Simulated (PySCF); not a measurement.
# H2CO (formaldehyde): B3LYP/STO-3G

What is the energy change on altering one bond length of H2CO (formaldehyde) at B3LYP/STO-3G? 

The calculation is run with PySCF 2.14.0.

13 further runs of the same task are left out: 2 that didn't finish, 11 set aside as unsound or not needed.

**1. The molecule**

H2CO has 4 atoms, charge 0, and is taken as a singlet. SMILES: `C=O`. Geometry: relaxed at PBE0-D4/def2-TZVP.

Bond lengths: C1–O2 1.195 Å, C1–H3 1.109 Å, C1–H4 1.109 Å. Angles: O2–C1–H3 122.0°, O2–C1–H4 122.0°, H3–C1–H4 116.0°.

**2. The energy at B3LYP/STO-3G**

Input file input.py:

```python
# C=O
from pyscf import gto, dft

system = gto.M(
    atom=[
    ('C', (-0.002800, -0.002200, -0.003300)),
    ('O', (0.692000, 0.544400, 0.801300)),
    ('H', (-0.544800, 0.559700, -0.790500)),
    ('H', (-0.144300, -1.101900, -0.007500)),
],
    max_memory=1860,
    verbose=4,
    basis='sto-3g',
)

mf = dft.RKS(system)
mf.xc = 'b3lyp'
mf.grids.level = 5
mf.conv_tol = 1e-10
mf.kernel()
if not mf.converged:
    mf = mf.newton().run(mf.mo_coeff, mf.mo_occ)

e_final = mf.e_tot
print('Final energy', e_final)
```

Launch:

```sh
$ OMP_NUM_THREADS=1 python input.py
```

The program printed:

```text
PySCF version 2.14.0

[INPUT] num. atoms = 4
[INPUT] num. electrons = 16
[INPUT] charge = 0
[INPUT] spin (= nelec alpha-beta = 2S) = 0
[INPUT] symmetry False subgroup None
[INPUT] Mole.unit = angstrom
[INPUT] Symbol           X                Y                Z      unit          X                Y                Z       unit  Magmom
[INPUT]  1 C     -0.002800000000  -0.002200000000  -0.003300000000 AA   -0.005291233149  -0.004157397474  -0.006236096211 Bohr   0.0
[INPUT]  2 O      0.692000000000   0.544400000000   0.801300000000 AA    1.307690478199   1.028766902213   1.514237543614 Bohr   0.0
[INPUT]  3 H     -0.544800000000   0.559700000000  -0.790500000000 AA   -1.029522792663   1.057679711919  -1.493828501469 Bohr   0.0
[INPUT]  4 H     -0.144300000000  -1.101900000000  -0.007500000000 AA   -0.272687479775  -2.082289216658  -0.014172945934 Bohr   0.0

nuclear repulsion = 31.4580732013033
number of shells = 8
number of NR pGTOs = 36
number of NR cGTOs = 12
basis = sto-3g
ecp = {}

******** <class 'pyscf.dft.rks.RKS'> ********
method = RKS
initial guess = minao
damping factor = 0
level_shift factor = 0
DIIS = <class 'pyscf.scf.diis.CDIIS'>
diis_start_cycle = 1
diis_space = 8
diis_damp = 0
SCF conv_tol = 1e-10
SCF conv_tol_grad = None
SCF max_cycles = 50
direct_scf = True
direct_scf_tol = 1e-13
XC library pyscf.dft.libxc version 7.0.0
    S. Lehtola, C. Steigemann, M. J.T. Oliveira, and M. A.L. Marques.,  SoftwareX 7, 1–5 (2018)
XC functionals = b3lyp
    P. J. Stephens, F. J. Devlin, C. F. Chabalowski, and M. J. Frisch.,  J. Phys. Chem. 98, 11623 (1994)
radial grids:
    Treutler-Ahlrichs [JCP 102, 346 (1995); DOI:10.1063/1.469408] (M4) radial grids

becke partition: Becke, JCP 88, 2547 (1988); DOI:10.1063/1.454033
pruning grids: <function nwchem_prune>
grids dens level: 5
symmetrized grids: False
atomic radii adjust function: <function treutler_atomic_radii_adjust>
small_rho_cutoff = 0
Set gradient conv threshold to 1e-05
Initial guess from minao.
tot grids = 133040
init E= -113.155038321563
  HOMO = -0.255391783207293  LUMO = -0.0164896854931963  gap/eV = 6.50086
cycle= 1 E= -112.815850732549  delta_E= 0.339  |g|= 0.629  |ddm|= 2.53
  HOMO = -0.00366368152105911  LUMO = 0.163547387755672  gap/eV = 4.55004
cycle= 2 E= -112.409440718216  delta_E= 0.406  |g|=  1.4  |ddm|=  2.2
  HOMO = -0.153527456423186  LUMO = 0.073287383729814  gap/eV = 6.17195
cycle= 3 E= -112.948983792899  delta_E= -0.54  |g|= 0.0862  |ddm|= 1.45
  HOMO = -0.164434942497897  LUMO = 0.0721888355969007  gap/eV = 6.43886
cycle= 4 E= -112.950902009195  delta_E= -0.00192  |g|= 0.0142  |ddm|= 0.0774
  HOMO = -0.166341327241895  LUMO = 0.0710058459615809  gap/eV = 6.45855
cycle= 5 E= -112.950954791832  delta_E= -5.28e-05  |g|= 0.00347  |ddm|= 0.0125
  HOMO = -0.166632064495065  LUMO = 0.0710691650312936  gap/eV = 6.46818
cycle= 6 E= -112.950957986264  delta_E= -3.19e-06  |g|= 0.000137  |ddm|= 0.0037
  HOMO = -0.16662792596616  LUMO = 0.0710595581986661  gap/eV = 6.46781
cycle= 7 E= -112.950957991229  delta_E= -4.96e-09  |g|= 7.78e-06  |ddm|= 0.00013
  HOMO = -0.166627444852783  LUMO = 0.0710594667882284  gap/eV = 6.46779
cycle= 8 E= -112.950957991246  delta_E= -1.7e-11  |g|= 7.61e-08  |ddm|= 8.99e-06
  HOMO = -0.166627432978515  LUMO = 0.0710594566915405  gap/eV = 6.46779
Extra cycle  E= -112.950957991246  delta_E= -8.53e-14  |g|= 1.39e-07  |ddm|= 2.3e-07
converged SCF energy = -112.950957991246
Final energy -112.9509579912457
```

It took 1.6 s on 1 thread of Intel Xeon Platinum 8488C (Sapphire Rapids), shared host; peak memory 0.17 GiB.

**3. The distorted shape**

Input file input.xyz:

```xyz
4

C      0.972793    -1.013613     1.413650
O      1.667593    -0.467013     2.218250
H     -0.544800     0.559700    -0.790500
H      0.831293    -2.113313     1.409450
```

Input file run.py:

```python
from pyscf import gto, dft

molecule = gto.M(
    atom='input.xyz',
    max_memory=1860,
    verbose=3,
    basis='sto-3g',
    charge=0,
)

ks = dft.RKS(molecule, xc='b3lyp')
ks.grids.level = 5
ks.conv_tol = 1e-10
ks.kernel()
if not ks.converged:
    ks = ks.newton().run(ks.mo_coeff, ks.mo_occ)

etot = ks.e_tot
print('E = %.10f Eh' % etot)
```

Launch:

```sh
$ OMP_NUM_THREADS=1 python run.py
```

The program printed:

```text
converged SCF energy = -112.703062639647
E = -112.7030626396 Eh
```

Run time: 4.5 s. Hardware: 1 thread of Intel Xeon Platinum 8488C (Sapphire Rapids), shared host; peak memory 0.17 GiB.

**4. Results**

At B3LYP/STO-3G:

| quantity | value |
| --- | --- |
| first shape: total energy | -112.95096 Eh |
| first shape: dipole moment | 1.28 D |
| first shape: HOMO energy | -4.53 eV |
| first shape: LUMO energy | 1.93 eV |
| first shape: HOMO–LUMO gap | 6.47 eV |
| distorted shape: total energy | -112.70306 Eh |
| distorted shape: dipole moment | 2.02 D |
| distorted shape: HOMO energy | -2.70 eV |
| distorted shape: LUMO energy | -1.16 eV |
| distorted shape: HOMO–LUMO gap | 1.54 eV |
| energy change with the C1–H3 bond stretched from 1.109 to 3.104 Å | 6.746 eV |

What this shows: One bond (distorted shape) is far stretched, which a spin-restricted single reference describes badly; a broken-symmetry solution may lie lower. With the C1–H3 bond stretched from 1.109 to 3.104 Å the energy rises by 6.75 eV (651 kJ/mol). The first shape isn't relaxed at this level, so the change isn't measured from a minimum. A restricted reference can't describe the breaking bond well at this length. The minimal basis adds a large error of its own. Mulliken charges (first shape) run from -0.16 on O2 to +0.06 on H3.
